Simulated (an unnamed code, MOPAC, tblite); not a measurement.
# How well does each level of theory give the band gap of zinc-blende BAs?

Reference value: 1.82 eV (measured, room temperature, not corrected to a static lattice, indirect, absorption edge, our sources range from 1.50 to 1.82; as tabulated in Kang et al. (2019), arXiv:1911.11281).

```
level (code)                                  value (eV)  cell (Å³/atom)  difference (eV)
---------------------------------------  ---------------  --------------  ---------------
AM1 semi-empirical Hartree-Fock (MOPAC)            12.57            8.98           +10.75
GFN1-xTB (tblite)                                   1.25           13.09            -0.57
GFN2-xTB (tblite)                                   1.20           14.53            -0.62
IPEA1-xTB (tblite)                                  0.21           12.76            -1.61
PM3 semi-empirical Hartree-Fock (MOPAC)             5.78           13.63            +3.96
PM7 semi-empirical Hartree-Fock (MOPAC)             6.92           13.31            +5.10
LDA+SOC (unnamed code)                         1.06 (indirect)           13.63            -0.76
PBE+SOC (unnamed code)                         1.12 (indirect)           13.63            -0.70
PBEsol+SOC (unnamed code)                      1.02 (indirect)           13.63            -0.80
r²SCAN+SOC (unnamed code)                      1.30 (indirect)           13.63            -0.52
HSE06+SOC (unnamed code)                       1.75 (indirect)           13.63            -0.07
G0W0@PBE+SOC (unnamed code)                               1.88           13.63            +0.06
G0W0@PBEsol+SOC (unnamed code)                            1.87           13.63            +0.05
```

Leaving aside AM1 semi-empirical Hartree-Fock (MOPAC) (doubt noted below), GFN1-xTB (doubt noted below), GFN2-xTB (doubt noted below), IPEA1-xTB (doubt noted below), PM3 semi-empirical Hartree-Fock (MOPAC) (doubt noted below), PM7 semi-empirical Hartree-Fock (MOPAC) (doubt noted below): The levels aren't ranked against this reference (sources at odds).

Density-functional gaps are differences of (generalised) Kohn–Sham levels of a static lattice; semilocal ones lie below quasiparticle gaps as a rule. Measured gaps hold zero-point and thermal shifts unless a correction is named. Spin–orbit coupling is included only where a level's name says +SOC; with heavier elements it mostly lowers gaps and can invert bands.  AM1 semi-empirical Hartree-Fock (MOPAC), GFN1-xTB, GFN2-xTB, IPEA1-xTB, PM3 semi-empirical Hartree-Fock (MOPAC), PM7 semi-empirical Hartree-Fock (MOPAC): the gap is read on the k mesh or supercell of the run alone and can be too large. AM1 semi-empirical Hartree-Fock (MOPAC): the cell moved over 20 % in volume from its start. AM1 semi-empirical Hartree-Fock (MOPAC), GFN1-xTB, GFN2-xTB, PM3 semi-empirical Hartree-Fock (MOPAC), PM7 semi-empirical Hartree-Fock (MOPAC): the method was fitted mainly to molecules. AM1 semi-empirical Hartree-Fock (MOPAC), PM3 semi-empirical Hartree-Fock (MOPAC), PM7 semi-empirical Hartree-Fock (MOPAC): gaps of these semi-empirical methods are Hartree–Fock-like level differences, and their formation enthalpies are fitted 298 K values. IPEA1-xTB: this parameter set was refitted to ionisation energies, not structures. G0W0@PBE+SOC, G0W0@PBEsol+SOC: spin–orbit coupling enters as the shift of the gap found with a semilocal functional. Values are at the measured cell; AM1 semi-empirical Hartree-Fock (MOPAC) at the level's own relaxed cell; GFN1-xTB at the level's own relaxed cell; GFN2-xTB at the level's own equilibrium cell; IPEA1-xTB at the level's own equilibrium cell; PM7 semi-empirical Hartree-Fock (MOPAC) at the level's own relaxed cell. Cutoffs and k meshes differ between the levels. The unnamed code's density-functional and Hartree–Fock values are scalar-relativistic unless marked +SOC, with PAW data made under PBE.

Differences are worked out from the printed values.

The unnamed code is a quantum-chemistry and plane-wave program.
